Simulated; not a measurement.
**BH₃+ (doublet): correlated methods under varied settings at scale of all distances = 1.517**

What do other methods and options give for BH₃+ (doublet) at this geometry, and how long do they take?

Computed with an electronic-structure code, Gaussian basis. Level: the settings change from run to run.

16 further runs of the same task are left out: 12 that didn't finish, 4 set aside as unsound or not needed.

## (1) What is computed

The geometry derives from a PBE0/def2-TZVP stationary point (not a proven minimum). All distances are scaled together.

4 atoms, charge 1, spin multiplicity 2.

Atoms are counted from 1 here; the program's logs count them from 0.

No contacts short enough for the rule that draws bonds.

## (2) CCSD(T) on ROHF/STO-3G

File in.yaml:

```yaml
crystal:
  periodic: [false, false, false]
  atoms:
    - {symbol: B, position_ang: [0.000000, 0.000000, 0.103368]}
    - {symbol: H, position_ang: [0.000000, 1.088878, -1.496681]}
    - {symbol: H, position_ang: [0.000000, 0.000000, 1.884651]}
    - {symbol: H, position_ang: [0.000000, -1.088878, -1.496681]}
basis:
  gaussian: {orbitals: STO-3G}
total_charge: 1
magnetization: {spin_polarized: false, initial_magnetization: 1}
correlation: {method: ccsd_t, electrons: all}
```

Launch:

```bash
> dft run in.yaml --threads 1 --pin off --events-out ev --progress --plain --max-ram 2393MiB
```

Standard output, cut to the lines that bear on the results:

```text
Functional definition: HF
  name "HF"
  cite "Fock, Z. Phys. 61, 126 (1930) doi:10.1007/BF01340294"
  parent pbe
[...]
98 factors; integrals over basis functions are off by at most 2.4e-6 eV
[...]
mean field -690.70258051 eV, -25.3828516587 hartree, gradient 2.3e-6 eV, S^2 0.750000; 3 other end points of the search recorded, 0 dependent functions left out
[...]
determinant -690.70258051 eV, -25.3828516587 hartree, with singles and doubles -694.17404037 eV, -25.5104254555 hartree
determinant -690.47957167 eV, -25.3746562349 hartree, with singles and doubles -694.20405303 eV, -25.5115284005 hartree
determinant -690.70258051 eV, -25.3828516587 hartree, with singles and doubles -694.21054604 eV, -25.5117670143 hartree
determinant -690.47957167 eV, -25.3746562349 hartree, with singles and doubles -694.21155017 eV, -25.5118039152 hartree
unrestricted determinant -692.19784687 eV, -25.4378016838 hartree, S^2 1.4857
reference -690.47957167 eV, -25.3746562349 hartree; 4, 3 occupied and 4, 5 virtual orbitals, 98 factors
second order -1.96422076 eV of doubles, -0.22937081 eV of singles
cycle   1  -3.73197992 eV  change   -1.4e-6 eV  update   3.1e-6
perturbative correction -0.09675241 eV, -0.0035555855 hartree
Total energy: -694.30830400 eV, -25.5153595529 hartree
```

It took 0.36 s on 1 thread of Arm Neoverse V1, shared host.

From the report: correlation -3.8287 eV; T1 0.056; largest double amplitude 0.20.

## (3) CISDT/cc-pVDZ

Changes to in.yaml since step 2:

```diff
@@ -8,5 +8,6 @@
 basis:
-  gaussian: {orbitals: STO-3G}
+  gaussian: {orbitals: cc-pVDZ, fitting: {mean_field: def2-universal-jkfit}}
 total_charge: 1
 magnetization: {spin_polarized: false, initial_magnetization: 1}
-correlation: {method: ccsd_t, electrons: all}
+correlation: {active_space: {ras: {orbitals: [2, 1, 25], electrons: 5, max_holes: 3, max_particles: 3}, fixed_orbitals: true}}
+output: {forces: true}
```

Same command.

Standard output, cut to the lines that bear on the results:

```text
Functional definition: HF
  name "HF"
  cite "Fock, Z. Phys. 61, 126 (1930) doi:10.1007/BF01340294"
  parent pbe
[...]
129 factors; integrals over basis functions are off by at most 5.5e-1 eV
[...]
mean field -701.27888327 eV, -25.7715236163 hartree, gradient 2.9e-6 eV, S^2 0.750000; 6 other end points of the search recorded, 0 dependent functions left out
reference -701.27888327 eV, -25.7715236163 hartree; 4, 3 occupied and 25, 26 virtual orbitals, 129 factors
state -704.71303114 eV, -25.8977262226 hartree
[...]
WARN: the results are in doubt because the forces break the atoms' symmetry
Total energy: -704.71303114 eV, -25.8977262226 hartree
Atom 0 at     0.000000     0.000000     0.103368 Å, force     0.000000     0.017170    -0.264676 eV/Å
Atom 1 at     0.000000     1.088878    -1.496681 Å, force    -0.000000    -1.032853     1.986861 eV/Å
Atom 2 at     0.000000     0.000000     1.884651 Å, force    -0.000000    -0.008515    -3.710258 eV/Å
Atom 3 at     0.000000    -1.088878    -1.496681 Å, force     0.000000     1.024198     1.988072 eV/Å
Dipole moment:    -0.000000    -0.005277    -0.020296 e Å
In doubt: the forces break the atoms' symmetry
```

Wall time 1.1 s (1 thread of Arm Neoverse V1, shared host).

From the report: 53,052 determinants. Mind the lines of doubt at the end of the log.

## (4) CCSD on UHF/aug-cc-pVDZ

File in.yaml:

```yaml
crystal:
  periodic: [false, false, false]
  atoms:
    - {symbol: B, position_ang: [0.000000, 0.000000, 0.103368]}
    - {symbol: H, position_ang: [0.000000, 1.088878, -1.496681]}
    - {symbol: H, position_ang: [0.000000, 0.000000, 1.884651]}
    - {symbol: H, position_ang: [0.000000, -1.088878, -1.496681]}
basis:
  gaussian: {orbitals: aug-cc-pVDZ}
total_charge: 1
magnetization: {spin_polarized: true, initial_magnetization: 1}
correlation: {method: ccsd, electrons: valence}
output: {forces: true}
```

Same command.

Standard output, cut to the lines that bear on the results:

```text
Functional definition: HF
  name "HF"
  cite "Fock, Z. Phys. 61, 126 (1930) doi:10.1007/BF01340294"
  parent pbe
[...]
480 factors; integrals over basis functions are off by at most 1.3e-3 eV
[...]
mean field -702.24229700 eV, -25.8069284177 hartree, gradient 1.6e-6 eV, S^2 1.323068; 5 other end points of the search recorded, 0 dependent functions left out
determinant -702.24229700 eV, -25.8069284177 hartree, with singles and doubles -704.78584884 eV, -25.9004022240 hartree
determinant -701.52543247 eV, -25.7805841324 hartree, with singles and doubles -704.33615631 eV, -25.8838763280 hartree
determinant -699.57760763 eV, -25.7090028897 hartree, with singles and doubles -700.87976385 eV, -25.7568562482 hartree
determinant -702.24229700 eV, -25.8069284177 hartree, with singles and doubles -704.81450756 eV, -25.9014554125 hartree
[...]
reference -702.24229700 eV, -25.8069284177 hartree; 3, 2 occupied and 46, 47 virtual orbitals, 480 factors
second order -1.40093694 eV of doubles, -0.00000000 eV of singles
cycle   1  -2.57221251 eV  change   -1.9e-6 eV  update   4.9e-6
[...]
cycle   4  -2.57221737 eV  change    1.9e-6 eV  update   1.2e-6
WARN: the results are in doubt because among natural orbitals full CI differs from the method by -0.115 eV
[...]
Total energy: -704.81451437 eV, -25.9014556626 hartree
Atom 0 at     0.000000     0.000000     0.103368 Å, force    -0.000000    -0.000006    -0.210269 eV/Å
Atom 1 at     0.000000     1.088878    -1.496681 Å, force     0.000000    -1.063401     1.996906 eV/Å
Atom 2 at     0.000000     0.000000     1.884651 Å, force     0.000000     0.000001    -3.783549 eV/Å
Atom 3 at     0.000000    -1.088878    -1.496681 Å, force     0.000000     1.063406     1.996911 eV/Å
Dipole moment:    -0.000000     0.000000    -0.032016 e Å
In doubt: among natural orbitals full CI differs from the method by -0.115 eV
```

It took 4.5 s on 1 thread of Arm Neoverse V1, shared host.

From the report: ⟨S²⟩ of the determinant 1.323 (pure doublet: 0.75); correlation -2.5722 eV; T1 0.097; largest double amplitude 0.14. The determinant is far from a pure spin state, so its energy mixes those of several spin states (harmless only where they are near-degenerate, as at dissociation). The program marks this result as in doubt; its last lines say why.

## (5) HF/6-31++G**

Changes to in.yaml since step 4:

```diff
@@ -8,6 +8,6 @@
 basis:
-  gaussian: {orbitals: aug-cc-pVDZ}
+  gaussian: {orbitals: "6-31++G**"}
 total_charge: 1
 magnetization: {spin_polarized: true, initial_magnetization: 1}
-correlation: {method: ccsd, electrons: valence}
-output: {forces: true}
+hamiltonian: {xc: hf}
+output: {orbitals: {seedname: orbitals}}
```

Launched as before.

Standard output:

```text
Functional definition: HF
  name "HF"
  cite "Fock, Z. Phys. 61, 126 (1930) doi:10.1007/BF01340294"
  parent pbe
  exchange = exact_x
  correlation = 0
415 factors; their error is unknown
mean field evaluation 1: about -700.6381 eV, gradient 5.6e0 eV
mean field evaluation 2: about -701.1991 eV, gradient 2.9e0 eV
mean field evaluation 4: about -701.6858 eV, gradient 1.7e0 eV
mean field evaluation 8: about -701.9911 eV, gradient 3.3e-1 eV
mean field evaluation 16: about -700.6326 eV, gradient 5.6e0 eV
mean field evaluation 32: about -700.8629 eV, gradient 3.5e0 eV
mean field -701.98884585 eV, -25.7976142598 hartree, gradient 1.8e-5 eV, S^2 1.321193; 2 other end points of the search recorded, 0 dependent functions left out
reference -701.98884585 eV, -25.7976142598 hartree; 4, 3 occupied and 33, 34 virtual orbitals, 415 factors
Total energy: -701.98884585 eV, -25.7976142598 hartree
```

Run time: 0.15 s. Hardware: 1 thread of Arm Neoverse V1, shared host.

From the report: ⟨S²⟩ of the determinant 1.321 (pure doublet: 0.75). The determinant is far from a pure spin state, so its energy mixes those of several spin states (harmless only where they are near-degenerate, as at dissociation).

## (6) MP2 on UHF/aug-cc-pVDZ

Changes to in.yaml since step 5:

```diff
@@ -8,6 +8,6 @@
 basis:
-  gaussian: {orbitals: "6-31++G**"}
+  gaussian: {orbitals: aug-cc-pVDZ}
 total_charge: 1
 magnetization: {spin_polarized: true, initial_magnetization: 1}
-hamiltonian: {xc: hf}
-output: {orbitals: {seedname: orbitals}}
+correlation: {method: mp2, electrons: all}
+accuracy: high
```

Same command.

Standard output:

```text
Functional definition: HF
  name "HF"
  cite "Fock, Z. Phys. 61, 126 (1930) doi:10.1007/BF01340294"
  parent pbe
  exchange = exact_x
  correlation = 0
989 factors; integrals over basis functions are off by at most 3.0e-9 eV
mean field evaluation 1: about -700.8634 eV, gradient 5.7e0 eV
mean field evaluation 2: about -700.8626 eV, gradient 5.7e0 eV
mean field evaluation 4: about -701.7321 eV, gradient 2.0e0 eV
mean field evaluation 8: about -702.2078 eV, gradient 6.6e-1 eV
mean field evaluation 16: about -702.2423 eV, gradient 2.3e-8 eV
mean field evaluation 32: about -702.2407 eV, gradient 1.7e-1 eV
mean field -702.24229815 eV, -25.8069284602 hartree, gradient 2.3e-8 eV, S^2 1.323068; 2 other end points of the search recorded, 0 dependent functions left out
reference -702.24229815 eV, -25.8069284602 hartree; 4, 3 occupied and 46, 47 virtual orbitals, 989 factors
second order -1.43044786 eV of doubles, -0.00000000 eV of singles
Total energy: -703.67274602 eV, -25.8594964495 hartree
```

Run time: 0.6 s. Hardware: 1 thread of Arm Neoverse V1, shared host.

From the report: ⟨S²⟩ of the determinant 1.323 (pure doublet: 0.75). The determinant is far from a pure spin state, so its energy mixes those of several spin states (harmless only where they are near-degenerate, as at dissociation).

## (7) CCSDT on UHF/aug-cc-pVDZ

Changes to in.yaml since step 6:

```diff
@@ -11,3 +11,4 @@
 magnetization: {spin_polarized: true, initial_magnetization: 1}
-correlation: {method: mp2, electrons: all}
-accuracy: high
+correlation: {method: ccsdt, electrons: outside_noble_gas}
+scf: {lower_state_search: full}
+output: {forces: true}
```

The command is unchanged.

Standard output, cut to the lines that bear on the results:

```text
Functional definition: HF
  name "HF"
  cite "Fock, Z. Phys. 61, 126 (1930) doi:10.1007/BF01340294"
  parent pbe
[...]
842 factors; integrals over basis functions are off by at most 2.4e-7 eV
[...]
mean field -702.24229813 eV, -25.8069284594 hartree, gradient 1.5e-6 eV, S^2 1.323068; 8 other end points of the search recorded, 0 dependent functions left out
determinant -702.24229813 eV, -25.8069284594 hartree, with singles and doubles -704.78585583 eV, -25.9004024808 hartree
determinant -701.52543258 eV, -25.7805841362 hartree, with singles and doubles -704.33616236 eV, -25.8838765505 hartree
determinant -699.57760993 eV, -25.7090029742 hartree, with singles and doubles -700.87976609 eV, -25.7568563304 hartree
determinant -702.24229813 eV, -25.8069284594 hartree, with singles and doubles -704.81450365 eV, -25.9014552688 hartree
[...]
1 core orbitals not correlated: weight in the atoms' cores, before any rotation towards them, 1.000 or more for the frozen orbitals, at most 0.000 for the correlated occupied ones
reference -702.24229813 eV, -25.8069284594 hartree; 3, 2 occupied and 46, 47 virtual orbitals, 842 factors
second order -1.40094554 eV of doubles, -0.00000000 eV of singles
cycle   1  -1.81497752 eV  change   -4.1e-1 eV  update   8.5e-2
[...]
cycle  24  -2.73707376 eV  change    3.1e-8 eV  update   8.9e-8
[...]
Total energy: -704.97937190 eV, -25.9075140650 hartree
Atom 0 at     0.000000     0.000000     0.103368 Å, force    -0.000000     0.000000    -0.248433 eV/Å
Atom 1 at     0.000000     1.088878    -1.496681 Å, force    -0.000000    -1.040316     1.921042 eV/Å
Atom 2 at     0.000000     0.000000     1.884651 Å, force    -0.000000    -0.000000    -3.593650 eV/Å
Atom 3 at     0.000000    -1.088878    -1.496681 Å, force     0.000000     1.040316     1.921042 eV/Å
Dipole moment:    -0.000000    -0.000000    -0.033132 e Å
```

It took 81 s on 1 thread of Arm Neoverse V1, shared host; peak memory 0.63 GiB.

From the report: ⟨S²⟩ of the determinant 1.323 (pure doublet: 0.75); correlation -2.7371 eV; T1 0.108; largest double amplitude 0.17. The determinant is far from a pure spin state, so its energy mixes those of several spin states (harmless only where they are near-degenerate, as at dissociation).

## (8) The runs in one table

Where basis and cores are those of an earlier FCI/aug-cc-pVDZ run (-704.9868 eV), and the state is the same kind, the miss against it is given. † marks a result that the program doubts.

```
                    level         correlated  functions  energy (eV)  from FCI (meV)    time
   CCSD(T) on ROHF/STO-3G                all          8    -694.3083                  0.36 s
          CISDT/cc-pVDZ †            valence         29    -704.7130                   1.1 s
CCSD on UHF/aug-cc-pVDZ †            valence         50    -704.8145           172.3   4.5 s
             HF/6-31++G**                            37    -701.9888                  0.15 s
   MP2 on UHF/aug-cc-pVDZ                all         50    -703.6727                   0.6 s
 CCSDT on UHF/aug-cc-pVDZ  outside noble gas         50    -704.9794             7.4    81 s
```

## (9) Summary of results

| quantity | value |
| --- | --- |
| runs | 6 |
| quickest | HF/6-31++G**, 0.15 s |
| slowest | CCSDT on UHF/aug-cc-pVDZ, 81 s |

**Reading.** Total energies in different bases, with other cores or another treatment of relativity can't be set against each other. CCSDT on UHF/aug-cc-pVDZ took 537 times as long as HF/6-31++G**; the jobs differ in more than the method. Among the correlated runs with a miss given, it spans +7 to +172 meV.
